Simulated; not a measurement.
According to the unnamed program at the r²SCAN level (PAW), CeN in the rock salt structure (Fm-3m) relaxes to a = 5.081 Å. Ce has 6 nearest neighbours from 2.54 Å (octahedral); N has 6 nearest neighbours from 2.54 Å (octahedral). Against the elements it lies at -1.69 eV/atom, with no fitted shifts.

Electronic character: metallic (no gap). The magnetic state found is ferromagnetic. The net moment is 0.35 μB per atom.

Measured, for comparison: ΔH_f (eV/atom) -1.69 [room temperature; 298 K; as given in Amanda Wang, Ryan Kingsbury, Matthew McDermott et al., Scientific Reports (2021), doi:10.1038/s41598-021-94550-5] against -1.69. The calculation is for a static lattice.

The workflow started from a Materials Project entry (that database holds measured and hypothetical structures alike); the Crystallography Open Database files this formula in space group No. 225, but the cells were not matched. Its standing as an ambient phase is unchecked. The cell was relaxed with r²SCAN under the symmetry of its start; its stability against distortions is not shown here. The final state is ferromagnetic, chosen from 3 collinear starts compared on coarse meshes (ties went to the first, and starts can fall back to one state), not a proven ground state. The 4f shell is in the valence, and the state reached may lie above the lowest one. Other orbital occupations within this spin state were not tried. No Hubbard U is applied. The references are the lowest solids computed at this level, not always the standard phases (solids in place of the gases). Spin–orbit coupling is left out wherever it is not named.

Potentials: the later of the program's two PAW sets.
